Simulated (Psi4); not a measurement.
**C4H4O (SMILES c1ccoc1): CAM-B3LYP/def2-SVP**

Aim: the vertical ionisation energy of C4H4O at CAM-B3LYP/def2-SVP, from 2 runs. 

The calculation is run with Psi4 1.11.

**Measured values to compare with.**

From NIST CCCBDB, for the gas: dipole moment 0.66 D.

How close the calculation comes is told below.

**1. The molecule**

C4H4O: 9 atoms, total charge 0, spin state singlet. SMILES: `c1ccoc1`. Geometry: relaxed at PBE0-D4/def2-TZVP.

Bond lengths: C1–C2 1.427 Å, C2–C3 1.353 Å, C3–O4 1.351 Å, C1–C5 1.353 Å, O4–C5 1.351 Å, C1–H6 1.078 Å, C2–H7 1.078 Å, C3–H8 1.077 Å, C5–H9 1.077 Å. Some angles: C1–C2–C3 106.0°, C2–C1–C5 106.0°, C2–C3–O4 110.5°, C3–O4–C5 107.0°, C1–C5–O4 110.5°, C1–C2–H7 127.6°, C3–C2–H7 126.5°, C2–C1–H6 127.6°, C5–C1–H6 126.5°, C2–C3–H8 133.4°.

**2. Energy and gradient at CAM-B3LYP/def2-SVP**

Contents of job.dat:

```
memory 1.6 GB

molecule {
  0 1
  C      0.281100     0.977400    -0.084000
  C      0.817600    -0.248800    -0.579600
  C     -0.000500    -1.224800    -0.122600
  O     -1.001000    -0.697400     0.616400
  C     -0.817300     0.641100     0.630900
  H      0.663600     1.973100    -0.240900
  H      1.694300    -0.382300    -1.192800
  H     -0.006600    -2.296600    -0.230700
  H     -1.542600     1.212000     1.186300
  symmetry c1
  no_reorient
  no_com
}

set {
  basis                def2-SVP
  puream               true
  e_convergence        1e-09
  d_convergence        1e-08
  scf_type             pk
  dft_radial_points    99
  dft_spherical_points 590
}

e_tot, wfn = gradient("cam-b3lyp", return_wfn=True)
oeprop(wfn, "MAYER_INDICES", "LOWDIN_CHARGES", "WIBERG_LOWDIN_INDICES")
```

Started as:

```
$ psi4 -i job.dat -o job.out -n 1
```

job.out:

```text
[...]
  Running in c1 symmetry.
[...]
  Nuclear repulsion =  161.791643893696119
[...]
  Multiplicity = 1
[...]
  Nalpha       = 18
  Nbeta        = 18
[...]
    Number of basis functions: 90
[...]
   @RKS iter   1:  -229.57108513981052   -9.07634e-02   6.08966e-03 DIIS/ADIIS
[...]
   @RKS iter  11:  -229.74083730749152   -7.84439e-12   6.40156e-09 DIIS
[...]
    Orbital Energies [Eh]
    ---------------------
    Doubly Occupied:
       1A    -19.272146     2A    -10.306240     3A    -10.306218
       4A    -10.256650     5A    -10.256441     6A     -1.188010
       7A     -0.874728     8A     -0.820695     9A     -0.671845
      10A     -0.636522    11A     -0.615551    12A     -0.528583
      13A     -0.511668    14A     -0.477137    15A     -0.465867
      16A     -0.438789    17A     -0.343207    18A     -0.290735
[...]
  @RKS Final Energy:  -229.74083730749152
   => Energetics <=
    Nuclear Repulsion Energy =            161.7916438936961185
    One-Electron Energy =                -630.7884758098388147
    Two-Electron Energy =                 262.3135924223786333
    DFT Exchange-Correlation Energy =     -23.0575978137274582
    Empirical Dispersion Energy =           0.0000000000000000
    VV10 Nonlocal Energy =                  0.0000000000000000
    Total Energy =                       -229.7408373074915175
[...]
 Multipole Moments:
 ------------------------------------------------------------------------------------
     Multipole            Electronic (a.u.)      Nuclear  (a.u.)        Total (a.u.)
 ------------------------------------------------------------------------------------
 L = 1.  Multiply by 2.5417464519 to convert [e a0] to [Debye]
 Dipole X            :         10.5833785          -10.4197609            0.1636176
 Dipole Y            :          8.0557498           -7.9436527            0.1120971
 Dipole Z            :         -6.7544021            6.6542926           -0.1001095
 Magnitude           :                                                    0.2221675
[...]
  -Total Gradient:
     Atom            X                  Y                   Z
    ------   -----------------  -----------------  -----------------
       1       -0.000488355929     0.000118641473     0.000435966980
       2       -0.000282121999    -0.000602970580     0.000059362202
       3        0.004619728707    -0.001228026330    -0.003261075566
       4       -0.001788522250    -0.001298728775     0.001123661421
       5        0.001653333839     0.005584957441    -0.000627339271
       6       -0.002485587172    -0.006253291039     0.001048511294
       7       -0.005527940596     0.000743900411     0.003851497890
       8       -0.000237467417     0.006921004330     0.000890438966
       9        0.004534412641    -0.003987137513    -0.003519425559
[...]
```

Run time: 35 s. Hardware: 1 thread of Intel Xeon Platinum 8488C (Sapphire Rapids), shared host; peak memory 0.99 GiB.

**3. The doublet cation: the energy at UCAM-B3LYP/def2-SVP**

Contents of job.py:

```python
import psi4

psi4.set_memory('1600 MB')
psi4.set_num_threads(1)
psi4.core.set_output_file('psi4.out', False)

m = psi4.geometry("""
1 2
C      0.281100     0.977400    -0.084000
C      0.817600    -0.248800    -0.579600
C     -0.000500    -1.224800    -0.122600
O     -1.001000    -0.697400     0.616400
C     -0.817300     0.641100     0.630900
H      0.663600     1.973100    -0.240900
H      1.694300    -0.382300    -1.192800
H     -0.006600    -2.296600    -0.230700
H     -1.542600     1.212000     1.186300
units angstrom
symmetry c1
no_reorient
no_com
""")

options = {'basis': 'def2-SVP', 'reference': 'uks', 'puream': True, 'e_convergence': 1e-09, 'd_convergence': 1e-08, 'scf_type': 'pk', 'dft_radial_points': 99, 'dft_spherical_points': 590, 'maxiter': 200}
psi4.set_options(options)

E, wfn = psi4.energy("cam-b3lyp", molecule=m, return_wfn=True)
psi4.oeprop(wfn, "LOWDIN_CHARGES", "QUADRUPOLE", "WIBERG_LOWDIN_INDICES")
print(f'cam-b3lyp energy: {E:.10f} Eh')
```

Started as:

```
$ python job.py
```

psi4.out:

```text
[...]
  Running in c1 symmetry.
[...]
  Nuclear repulsion =  161.791643893696119
[...]
  Multiplicity = 2
[...]
  Nalpha       = 18
  Nbeta        = 17
[...]
    Number of basis functions: 90
[...]
   @UKS iter   1:  -229.32962805833571    1.50694e-01   4.29243e-03 DIIS/ADIIS
[...]
   @UKS iter  14:  -229.41111636908278   -2.38742e-12   6.54331e-09 DIIS
[...]
   @S^2 Observed:                7.634222128E-01
[...]
    Orbital Energies [Eh]
    ---------------------
    Alpha Occupied:
       1A    -19.528965     2A    -10.606718     3A    -10.606690
       4A    -10.527715     5A    -10.527500     6A     -1.460774
       7A     -1.150816     8A     -1.103651     9A     -0.940098
      10A     -0.902627    11A     -0.868159    12A     -0.802271
      13A     -0.769879    14A     -0.735942    15A     -0.720384
      16A     -0.696672    17A     -0.604890    18A     -0.588325
    Alpha Virtual:
      19A     -0.213723    20A     -0.141007    21A     -0.068333
      22A     -0.043492    23A     -0.036370    24A     -0.012656
      25A     -0.006617    26A      0.008055    27A      0.092926
[...]
  @UKS Final Energy:  -229.41111636908278
   => Energetics <=
    Nuclear Repulsion Energy =            161.7916438936961185
    One-Electron Energy =                -621.2010803652506183
    Two-Electron Energy =                 252.8665927994854314
    DFT Exchange-Correlation Energy =     -22.8682726970137224
    Empirical Dispersion Energy =           0.0000000000000000
    VV10 Nonlocal Energy =                  0.0000000000000000
    Total Energy =                       -229.4111163690827766
[...]
 Multipole Moments:
 ------------------------------------------------------------------------------------
     Multipole            Electronic (a.u.)      Nuclear  (a.u.)        Total (a.u.)
 ------------------------------------------------------------------------------------
 L = 1.  Multiply by 2.5417464519 to convert [e a0] to [Debye]
 Dipole X            :         10.4833707          -10.4197609            0.0636098
 Dipole Y            :          7.9646348           -7.9436527            0.0209821
 Dipole Z            :         -6.6854931            6.6542926           -0.0312005
 Magnitude           :                                                    0.0738913
 L = 2.  Multiply by 1.3450342976 to convert [e a0^2] to [Debye ang]
 Quadrupole XX       :        -95.9271535           79.2757924          -16.6513611
 Quadrupole XY       :         -7.7372082            5.9984662           -1.7387420
[...]
```

The script printed:

```text
cam-b3lyp energy: -229.4111163691 Eh
```

It took 46 s on 1 thread of Intel Xeon Platinum 8488C (Sapphire Rapids), shared host; peak memory 0.99 GiB.

**4. What came out**

Level: CAM-B3LYP/def2-SVP.

| quantity | value |
| --- | --- |
| singlet C4H4O: total energy | -229.74084 Eh |
| singlet C4H4O: dipole moment | 0.56 D |
| singlet C4H4O: HOMO energy | -7.91 eV |
| singlet C4H4O: LUMO energy | 1.73 eV |
| singlet C4H4O: HOMO–LUMO gap | 9.64 eV |
| singlet C4H4O: largest force on an atom | 0.359 eV/Å |
| doublet cation: total energy | -229.41112 Eh |
| doublet cation: HOMO energy (highest over α and β) | -16.01 eV |
| doublet cation: LUMO energy (lowest over α and β) | -10.04 eV |
| doublet cation: ⟨S²⟩ | 0.763 |
| vertical ionisation energy (to the doublet cation) | 8.972 eV |

What this shows: Removing an electron at fixed nuclei costs 8.97 eV (207 kcal/mol). The largest force (singlet C4H4O) is 0.36 eV/Å: the shape isn't a stationary point for this species at this level. −ε(HOMO) before ionisation, 7.91 eV, is 1.06 eV below this ionisation energy. At CAM-B3LYP/def2-SVP: Experiment gives 0.66 D for the dipole moment (NIST CCCBDB), so the computed value is 0.10 D (14 %) too low.
